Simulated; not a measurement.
Problem. InAs (zinc blende, F-43m) is relaxed with PBE (plane waves, PAW). What lattice parameters of the conventional cell result?

Solution. a = 6.186 Å.

Problem. Is it a metal or does it have a gap at this level?

Solution. No gap at this level.

Measured, for comparison: gap (eV) 0.44 [E0, Γ; static lattice; as given in arXiv:2302.06325] against 0.00 (no spin–orbit coupling); a (Å) 6.047 [static lattice; 0 K; as given in Daniel Mejia-Rodriguez, S. B. Trickey, Physical review. B. (2018), arXiv:1807.09216] against 6.186. The calculation is for a static lattice.

The PBE relaxation kept the symmetry of its start. Spin–orbit coupling is left out wherever it is not named.

Potentials: the later of the program's two PAW sets.
